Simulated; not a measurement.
Q: SrTe (rock salt, Fm-3m) is relaxed with PBE in a plane-wave PAW code. What lattice parameters of the conventional cell result?

A: a = 6.719 Å.

Q: Is it a metal or does it have a gap at this level?

A: A gap of 1.78 eV, indirect.

Measured, for comparison: a (Å) 6.659 [temperature not stated; as given in S. C. Rakesh Roshan, N. Yedukondalu, Rajmohan Muthaiah et al., ACS Applied Energy Materials (2021), arXiv:2110.13857] against 6.719. The calculation is for a static lattice.

The PBE relaxation kept the symmetry of its start. Scalar-relativistic: spin–orbit coupling is off unless named, which matters more the heavier the elements.

Potentials: the later of the program's two PAW sets.
